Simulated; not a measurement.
# AlNH (quartet): one geometry, many settings at distance N2–H3 = 1.663 Å

Aim: run AlNH (quartet) at one geometry under a spread of methods and options, and see what each costs and gives.

Method: the settings change from run to run; program: unnamed code, Gaussian basis.

20 further runs of the same task are left out: 6 for a known fault of the program, 12 that didn't finish, 2 set aside as unsound or not needed.

### Step 1. What is computed

The geometry derives from a PBE0/def2-TZVP stationary point (not a proven minimum). One bond is set to the value named and the two fragments are kept rigid.

3 atoms, charge 0, spin multiplicity 4.

Atoms are counted from 1 here; the program's logs count them from 0.

Bond lengths: Al1–N2 1.909 Å.

### Step 2. MP2 on UHF/def2-mTZVP

File in.yaml:

```yaml
crystal:
  periodic: [false, false, false]
  atoms:
    - {symbol: Al, position_ang: [0.000000, -0.017867, 0.695889]}
    - {symbol: N, position_ang: [0.000000, 0.134894, -1.206960]}
    - {symbol: H, position_ang: [0.000000, -1.396260, -1.855910]}
basis:
  gaussian: {orbitals: def2-mTZVP}
magnetization: {spin_polarized: true, initial_magnetization: 3}
correlation: {method: mp2, electrons: outside_noble_gas}
output: {forces: true}
```

Launch:

```
$ dft run in.yaml --threads 1 --pin off --events-out ev --progress --plain --max-ram 2393MiB
```

What it wrote:

```text
Functional definition: HF
  name "HF"
  cite "Fock, Z. Phys. 61, 126 (1930) doi:10.1007/BF01340294"
  parent pbe
  exchange = exact_x
  correlation = 0
382 factors; integrals over basis functions are off by at most 1.2e-3 eV
mean field evaluation 1: about -8072.8114 eV, gradient 1.6e1 eV
mean field evaluation 2: about -8072.8660 eV, gradient 1.6e1 eV
mean field evaluation 4: about -8075.2103 eV, gradient 3.1e0 eV
mean field evaluation 8: about -8075.6023 eV, gradient 1.0e0 eV
mean field evaluation 16: about -8075.7392 eV, gradient 2.1e-1 eV
mean field evaluation 32: about -8075.5602 eV, gradient 1.2e0 eV
mean field evaluation 64: about -8075.2398 eV, gradient 5.1e-4 eV
mean field evaluation 96: about -8075.7450 eV, gradient 4.0e-4 eV
mean field -8075.74497225 eV, -296.7781537938 hartree, gradient 3.1e-6 eV, S^2 3.891506; 9 other end points of the search recorded, 0 dependent functions left out
6 core orbitals not correlated: weight in the atoms' cores, before any rotation towards them, 1.000 or more for the frozen orbitals, at most 0.000 for the correlated occupied ones
reference -8075.74497225 eV, -296.7781537938 hartree; 6, 3 occupied and 32, 35 virtual orbitals, 382 factors
second order -4.02709733 eV of doubles, -0.00000000 eV of singles
the calculation of the forces begins
Total energy: -8079.77206958 eV, -296.9261468909 hartree
Atom 0 at     0.000000    -0.017867     0.695889 Å, force    -0.000000     0.226456    -0.303743 eV/Å
Atom 1 at     0.000000     0.134894    -1.206960 Å, force     0.000000     0.815647     0.996545 eV/Å
Atom 2 at     0.000000    -1.396260    -1.855910 Å, force    -0.000000    -1.042103    -0.692801 eV/Å
Dipole moment:     0.000000     0.395927     0.715795 e Å
```

Run time: 0.69 s. Hardware: 1 thread of Arm Neoverse V2, shared host.

From the report: ⟨S²⟩ of the determinant 3.892 (pure quartet: 3.75).

### Step 3. CCSDT(Q) on ROHF/6-31G

File in.yaml:

```yaml
crystal:
  periodic: [false, false, false]
  atoms:
    - {symbol: Al, position_ang: [0.000000, -0.017867, 0.695889]}
    - {symbol: N, position_ang: [0.000000, 0.134894, -1.206960]}
    - {symbol: H, position_ang: [0.000000, -1.396260, -1.855910]}
basis:
  gaussian: {orbitals: 6-31G}
magnetization: {spin_polarized: false, initial_magnetization: 3}
correlation: {method: ccsdt_q, electrons: outside_noble_gas}
scf: {lower_state_search: off}
```

Same command.

What it wrote, cut to the lines that bear on the results:

```text
Functional definition: HF
  name "HF"
  cite "Fock, Z. Phys. 61, 126 (1930) doi:10.1007/BF01340294"
  parent pbe
[...]
518 factors; integrals over basis functions are off by at most 9.9e-8 eV
[...]
mean field -8073.92765304 eV, -296.7113685447 hartree, gradient 4.2e-6 eV, S^2 3.750000; 0 other end points of the search recorded, 0 dependent functions left out
6 core orbitals not correlated: weight in the atoms' cores, before any rotation towards them, 1.000 or more for the frozen orbitals, at most 0.000 for the correlated occupied ones
reference -8073.92765304 eV, -296.7113685447 hartree; 6, 3 occupied and 12, 15 virtual orbitals, 518 factors
second order -2.37799900 eV of doubles, -0.08331860 eV of singles
cycle   1  -2.85876962 eV  change   -3.9e-1 eV  update   9.6e-2
[...]
cycle  33  -3.53451618 eV  change   -1.0e-7 eV  update   5.8e-7
perturbative correction -0.03023717 eV, -0.0011111954 hartree
Total energy: -8077.49240639 eV, -296.8423708138 hartree
Checks for a lower state left out: stability, starts, cluster_reference, orbital_swaps, neighbouring_geometries, increment
```

It took 2.2 s on 1 thread of Arm Neoverse V2, shared host.

From the report: correlation -3.5648 eV; T1 0.129; largest double amplitude 0.17.

### Step 4. BCCD on ROHF/6-31G

Edit in.yaml of step 3 so:

```diff
@@ -9,3 +9,2 @@
 magnetization: {spin_polarized: false, initial_magnetization: 3}
-correlation: {method: ccsdt_q, electrons: outside_noble_gas}
-scf: {lower_state_search: off}
+correlation: {method: bccd, electrons: valence}
```

The command is unchanged.

What it wrote, cut to the lines that bear on the results:

```text
Functional definition: HF
  name "HF"
  cite "Fock, Z. Phys. 61, 126 (1930) doi:10.1007/BF01340294"
  parent pbe
[...]
302 factors; integrals over basis functions are off by at most 2.1e-4 eV
[...]
mean field -8073.92744587 eV, -296.7113609312 hartree, gradient 4.1e-6 eV, S^2 3.750000; 20 other end points of the search recorded, 0 dependent functions left out
[...]
determinant -8073.92744587 eV, -296.7113609312 hartree, with singles and doubles -8077.22072843 eV, -296.8323868331 hartree
determinant -8073.17740408 eV, -296.6837974039 hartree, with singles and doubles -8076.30833458 eV, -296.7988569774 hartree
determinant -8072.83269225 eV, -296.6711294776 hartree, with singles and doubles -8076.25217941 eV, -296.7967933130 hartree
determinant -8072.76995380 eV, -296.6688238820 hartree, with singles and doubles -8076.96814898 eV, -296.8231047094 hartree
[...]
determinant -8072.76995380 eV, -296.6688238820 hartree, with singles and doubles -8077.04167734 eV, -296.8258068268 hartree
determinant -8072.72592271 eV, -296.6672057694 hartree, with singles and doubles -8076.77812099 eV, -296.8161213096 hartree
determinant -8072.50617005 eV, -296.6591300081 hartree, with singles and doubles -8077.19086494 eV, -296.8312893700 hartree
6 core orbitals not correlated: weight in the atoms' cores, before any rotation towards them, 1.000 or more for the frozen orbitals, at most 0.000 for the correlated occupied ones
reference -8073.92744587 eV, -296.7113609312 hartree; 6, 3 occupied and 12, 15 virtual orbitals, 302 factors
second order -2.37798789 eV of doubles, -0.08331840 eV of singles
cycle   1  -3.34890788 eV  change    1.5e-3 eV  update   6.4e-2
[...]
cycle  22  -3.30562382 eV  change    2.8e-6 eV  update   3.4e-6
WARN: the results are in doubt because among natural orbitals full CI differs from the method by -0.177 eV
Total energy: -8077.23306969 eV, -296.8328403660 hartree
In doubt: among natural orbitals full CI differs from the method by -0.177 eV
```

Run time: 1.9 s. Hardware: 1 thread of Arm Neoverse V2, shared host.

From the report: correlation -3.3056 eV; largest double amplitude 0.08. Mind the lines of doubt at the end of the log.

### Step 5. CISD/STO-3G

Edit in.yaml of step 4 so:

```diff
@@ -7,4 +7,4 @@
 basis:
-  gaussian: {orbitals: 6-31G}
+  gaussian: {orbitals: STO-3G}
 magnetization: {spin_polarized: false, initial_magnetization: 3}
-correlation: {method: bccd, electrons: valence}
+correlation: {active_space: {ras: {orbitals: [3, 3, 3], electrons: 9, max_holes: 2, max_particles: 2}, fixed_orbitals: true}}
```

The command is unchanged.

What it wrote:

```text
Functional definition: HF
  name "HF"
  cite "Fock, Z. Phys. 61, 126 (1930) doi:10.1007/BF01340294"
  parent pbe
  exchange = exact_x
  correlation = 0
171 factors; integrals over basis functions are off by at most 2.6e-5 eV
mean field evaluation 1: about -7971.3957 eV, gradient 1.6e1 eV
mean field evaluation 2: about -7971.4938 eV, gradient 1.6e1 eV
mean field evaluation 4: about -7974.0633 eV, gradient 4.4e0 eV
mean field evaluation 8: about -7975.5701 eV, gradient 8.6e-1 eV
mean field evaluation 16: about -7975.6936 eV, gradient 2.9e-3 eV
mean field evaluation 32: about -7974.2362 eV, gradient 3.6e0 eV
mean field evaluation 64: about -7971.3618 eV, gradient 8.9e0 eV
mean field -7975.69355563 eV, -293.1013320500 hartree, gradient 1.8e-6 eV, S^2 3.750000; 8 other end points of the search recorded, 0 dependent functions left out
reference -7975.69355563 eV, -293.1013320500 hartree; 12, 9 occupied and 3, 6 virtual orbitals, 171 factors
state -7977.27143892 eV, -293.1593181914 hartree
Total energy: -7977.27143892 eV, -293.1593181914 hartree
```

It took 0.21 s on 1 thread of Arm Neoverse V2, shared host.

From the report: 599 determinants.

### Step 6. CISDT/STO-3G

File in.yaml:

```yaml
crystal:
  periodic: [false, false, false]
  atoms:
    - {symbol: Al, position_ang: [0.000000, -0.017867, 0.695889]}
    - {symbol: N, position_ang: [0.000000, 0.134894, -1.206960]}
    - {symbol: H, position_ang: [0.000000, -1.396260, -1.855910]}
basis:
  gaussian: {orbitals: STO-3G, point_charges: [{charge: -0.50, position_ang: [4.892, -0.552, -0.158]}]}
magnetization: {spin_polarized: false, initial_magnetization: 3}
correlation: {active_space: {ras: {orbitals: [9, 3, 3], electrons: 21, max_holes: 3, max_particles: 3}, fixed_orbitals: true}}
output: {forces: true}
```

The command is unchanged.

What it wrote, cut to the lines that bear on the results:

```text
Functional definition: HF
  name "HF"
  cite "Fock, Z. Phys. 61, 126 (1930) doi:10.1007/BF01340294"
  parent pbe
[...]
171 factors; integrals over basis functions are off by at most 2.6e-5 eV
[...]
mean field -7975.74694921 eV, -293.1032942280 hartree, gradient 2.7e-6 eV, S^2 3.750000; 6 other end points of the search recorded, 0 dependent functions left out
reference -7975.74694921 eV, -293.1032942280 hartree; 12, 9 occupied and 3, 6 virtual orbitals, 171 factors
state -7977.59504463 eV, -293.1712104822 hartree
[...]
Total energy: -7977.59504463 eV, -293.1712104822 hartree
Atom 0 at     0.000000    -0.017867     0.695889 Å, force     0.113361     0.367756    -1.185053 eV/Å
Atom 1 at     0.000000     0.134894    -1.206960 Å, force    -0.034132     0.725217     1.980552 eV/Å
Atom 2 at     0.000000    -1.396260    -1.855910 Å, force    -0.052182    -1.109563    -0.840716 eV/Å
Dipole moment:     0.032919     0.268065     0.783370 e Å
```

Wall time 1.3 s (1 thread of Arm Neoverse V2, shared host).

From the report: 102,389 determinants.

### Step 7. NEVPT4(SD)(5,5)/6-31G

File in.yaml:

```yaml
crystal:
  periodic: [false, false, false]
  atoms:
    - {symbol: Al, position_ang: [0.000000, -0.017867, 0.695889]}
    - {symbol: N, position_ang: [0.000000, 0.134894, -1.206960]}
    - {symbol: H, position_ang: [0.000000, -1.396260, -1.855910]}
basis:
  gaussian: {orbitals: 6-31G, point_charges: [{charge: -1.00, position_ang: [4.494, 0.380, -0.880]}]}
magnetization: {spin_polarized: false, initial_magnetization: 3}
correlation: {method: fic_nevpt4_sd, electrons: all, active_space: {window: {electrons: 5, orbitals: 5}, states: [{multiplicity: 4, weights: [0.5, 0.5, 0.5]}, {multiplicity: 6, weights: [1]}], root: 1}}
```

The command is unchanged.

What it wrote, cut to the lines that bear on the results:

```text
Functional definition: HF
  name "HF"
  cite "Fock, Z. Phys. 61, 126 (1930) doi:10.1007/BF01340294"
  parent pbe
[...]
518 factors; integrals over basis functions are off by at most 9.9e-8 eV
[...]
mean field -8074.13065295 eV, -296.7188286534 hartree, gradient 5.2e-6 eV, S^2 3.750000; 11 other end points of the search recorded, 0 dependent functions left out
reference -8074.13065295 eV, -296.7188286534 hartree; 12, 9 occupied and 12, 15 virtual orbitals, 518 factors
state -8074.13666773 eV, -296.7190496928 hartree
state -8073.98004775 eV, -296.7132940147 hartree
state -8072.56525943 eV, -296.6613015026 hartree
state -8074.13666773 eV, -296.7190496928 hartree; corrected -8077.12294287 eV, -296.8287932799 hartree
state -8073.98004775 eV, -296.7132940147 hartree; corrected -8076.79791197 eV, -296.8168486146 hartree
state -8072.56525943 eV, -296.6613015026 hartree; corrected -8075.63943915 eV, -296.7742755239 hartree
state -8072.02128726 eV, -296.6413108944 hartree
state -8072.02128726 eV, -296.6413108944 hartree; corrected -8074.54158566 eV, -296.7339301521 hartree
Total energy: -8076.79791197 eV, -296.8168486146 hartree
```

Run time: 0.87 s. Hardware: 1 thread of Arm Neoverse V2, shared host.

From the report: 25 determinants; active occupations (of the averaged states) 1.26, 1.16, 1.00, 0.87, 0.72.

### Step 8. BCCD(T) on ROHF/6-31G

File in.yaml:

```yaml
crystal:
  periodic: [false, false, false]
  atoms:
    - {symbol: Al, position_ang: [0.000000, -0.017867, 0.695889]}
    - {symbol: N, position_ang: [0.000000, 0.134894, -1.206960]}
    - {symbol: H, position_ang: [0.000000, -1.396260, -1.855910]}
basis:
  gaussian: {orbitals: 6-31G}
magnetization: {spin_polarized: false, initial_magnetization: 3}
correlation: {method: bccd_t, electrons: outside_noble_gas}
scf: {lower_state_search: off}
```

Launched as before.

What it wrote, cut to the lines that bear on the results:

```text
Functional definition: HF
  name "HF"
  cite "Fock, Z. Phys. 61, 126 (1930) doi:10.1007/BF01340294"
  parent pbe
[...]
302 factors; integrals over basis functions are off by at most 2.1e-4 eV
[...]
mean field -8073.92744587 eV, -296.7113609312 hartree, gradient 4.1e-6 eV, S^2 3.750000; 0 other end points of the search recorded, 0 dependent functions left out
6 core orbitals not correlated: weight in the atoms' cores, before any rotation towards them, 1.000 or more for the frozen orbitals, at most 0.000 for the correlated occupied ones
reference -8073.92744587 eV, -296.7113609312 hartree; 6, 3 occupied and 12, 15 virtual orbitals, 302 factors
second order -2.37798789 eV of doubles, -0.08331840 eV of singles
cycle   1  -2.90490664 eV  change   -4.4e-1 eV  update   9.3e-2
[...]
cycle  27  -3.30562723 eV  change    5.0e-7 eV  update   2.3e-6
perturbative correction -0.16466808 eV, -0.0060514403 hartree
Total energy: -8077.39774118 eV, -296.8388919315 hartree
Checks for a lower state left out: stability, starts, cluster_reference, orbital_swaps, neighbouring_geometries, increment
```

Wall time 0.42 s (1 thread of Arm Neoverse V2, shared host).

From the report: correlation -3.4703 eV; largest double amplitude 0.08.

### Step 9. NEVPT4(SD)(7,7)/6-31G

Edit in.yaml of step 8 so:

```diff
@@ -9,3 +9,2 @@
 magnetization: {spin_polarized: false, initial_magnetization: 3}
-correlation: {method: bccd_t, electrons: outside_noble_gas}
-scf: {lower_state_search: off}
+correlation: {method: fic_nevpt4_sd, electrons: all, active_space: {window: {electrons: 7, orbitals: 7}, states: [{multiplicity: 4, weights: [0.5, 0.5, 1]}, {multiplicity: 6, weights: [1]}], root: 2}}
```

The command is unchanged.

What it wrote, cut to the lines that bear on the results:

```text
Functional definition: HF
  name "HF"
  cite "Fock, Z. Phys. 61, 126 (1930) doi:10.1007/BF01340294"
  parent pbe
[...]
518 factors; integrals over basis functions are off by at most 9.9e-8 eV
[...]
mean field -8073.92765304 eV, -296.7113685447 hartree, gradient 4.2e-6 eV, S^2 3.750000; 16 other end points of the search recorded, 0 dependent functions left out
reference -8073.92765304 eV, -296.7113685447 hartree; 12, 9 occupied and 12, 15 virtual orbitals, 518 factors
state -8074.75004932 eV, -296.7415910504 hartree
state -8074.37557483 eV, -296.7278293667 hartree
state -8074.27614206 eV, -296.7241752798 hartree
state -8074.75004932 eV, -296.7415910504 hartree; corrected -8077.42883212 eV, -296.8400345023 hartree
state -8074.37557483 eV, -296.7278293667 hartree; corrected -8076.97913609 eV, -296.8235084781 hartree
state -8074.27614206 eV, -296.7241752798 hartree; corrected -8076.86322193 eV, -296.8192487115 hartree
state -8071.93407691 eV, -296.6381059732 hartree
state -8071.93407691 eV, -296.6381059732 hartree; corrected -8074.40919105 eV, -296.7290647398 hartree
Total energy: -8076.86322193 eV, -296.8192487115 hartree
```

Wall time 3 s (1 thread of Arm Neoverse V2, shared host).

From the report: 220 determinants; active occupations (of the averaged states) 1.93, 1.47, 1.12, 1.00, 0.69, 0.60, 0.19.

### Step 10. BCCD(T) on UHF/def2-mTZVP

File in.yaml:

```yaml
crystal:
  periodic: [false, false, false]
  atoms:
    - {symbol: Al, position_ang: [0.000000, -0.017867, 0.695889]}
    - {symbol: N, position_ang: [0.000000, 0.134894, -1.206960]}
    - {symbol: H, position_ang: [0.000000, -1.396260, -1.855910]}
basis:
  gaussian: {orbitals: def2-mTZVP, fitting: {mean_field: def2-universal-jkfit}}
magnetization: {spin_polarized: true, initial_magnetization: 3}
correlation: {method: bccd_t, electrons: outside_noble_gas}
accuracy: high
scf: {lower_state_search: light}
```

The command is unchanged.

What it wrote, cut to the lines that bear on the results:

```text
Functional definition: HF
  name "HF"
  cite "Fock, Z. Phys. 61, 126 (1930) doi:10.1007/BF01340294"
  parent pbe
[...]
223 factors; integrals over basis functions are off by at most 1.1e0 eV
[...]
mean field -8075.74369338 eV, -296.7781067959 hartree, gradient 3.0e-8 eV, S^2 3.891477; 14 other end points of the search recorded, 0 dependent functions left out
determinant -8075.74369338 eV, -296.7781067959 hartree, with singles and doubles -8080.71105461 eV, -296.9606539543 hartree
determinant -8075.23898245 eV, -296.7595590113 hartree, with singles and doubles -8080.15767276 eV, -296.9403175462 hartree
determinant -8075.21554575 eV, -296.7586977285 hartree, with singles and doubles -8080.15542186 eV, -296.9402348272 hartree
determinant -8075.04527920 eV, -296.7524405483 hartree, with singles and doubles -8079.98958259 eV, -296.9341403467 hartree
determinant -8074.61601666 eV, -296.7366654411 hartree, with singles and doubles -8079.74897450 eV, -296.9252981622 hartree
determinant -8073.73724056 eV, -296.7043710149 hartree, with singles and doubles -8079.05729859 eV, -296.8998795415 hartree
determinant -8072.50936646 eV, -296.6592474739 hartree, with singles and doubles -8076.71946441 eV, -296.8139657202 hartree
6 core orbitals not correlated: weight in the atoms' cores, before any rotation towards them, 1.000 or more for the frozen orbitals, at most 0.000 for the correlated occupied ones
reference -8075.74369338 eV, -296.7781067959 hartree; 6, 3 occupied and 32, 35 virtual orbitals, 223 factors
second order -4.02621835 eV of doubles, -0.00000000 eV of singles
cycle   1  -4.96575643 eV  change    1.6e-3 eV  update   2.3e-2
[...]
cycle  41  -4.96739462 eV  change   2.4e-10 eV  update  2.6e-10
perturbative correction -0.24719357 eV, -0.0090841960 hartree
Total energy: -8080.95828156 eV, -296.9697393771 hartree
```

Run time: 3.2 s. Hardware: 1 thread of Arm Neoverse V2, shared host.

From the report: ⟨S²⟩ of the determinant 3.891 (pure quartet: 3.75); correlation -5.2146 eV; largest double amplitude 0.08.

### Step 11. The runs in one table

Where basis and cores are those of an earlier FCI/6-31G run (-8077.4901 eV), and the state is the same kind, the miss against it is given. † marks a result that the program doubts.

```csv
level,correlated,functions,energy (eV),from FCI (meV),time
MP2 on UHF/def2-mTZVP,outside noble gas,44,-8079.7721,,0.69 s
CCSDT(Q) on ROHF/6-31G,outside noble gas,24,-8077.4924,-2.3,2.2 s
BCCD on ROHF/6-31G †,valence,24,-8077.2331,257.0,1.9 s
CISD/STO-3G,outside noble gas,15,-7977.2714,,0.21 s
CISDT/STO-3G (beside a point charge),all,15,-7977.5950,,1.3 s
"NEVPT4(SD)(5,5)/6-31G (excited root 1 of an average, beside a point charge)",all,24,-8076.7979,,0.87 s
BCCD(T) on ROHF/6-31G,outside noble gas,24,-8077.3977,92.4,0.42 s
"NEVPT4(SD)(7,7)/6-31G (excited root 2 of an average)",all,24,-8076.8632,,3 s
BCCD(T) on UHF/def2-mTZVP,outside noble gas,44,-8080.9583,,3.2 s
```

### Step 12. Results

| quantity | value |
| --- | --- |
| runs | 9 |
| quickest | CISD/STO-3G, 0.21 s |
| slowest | BCCD(T) on UHF/def2-mTZVP, 3.2 s |

Total energies in different bases, with other cores or another treatment of relativity can't be set against each other. BCCD(T) on UHF/def2-mTZVP took 15 times as long as CISD/STO-3G; the jobs differ in more than the method. Among the correlated runs with a miss given, it spans -2 to +257 meV.
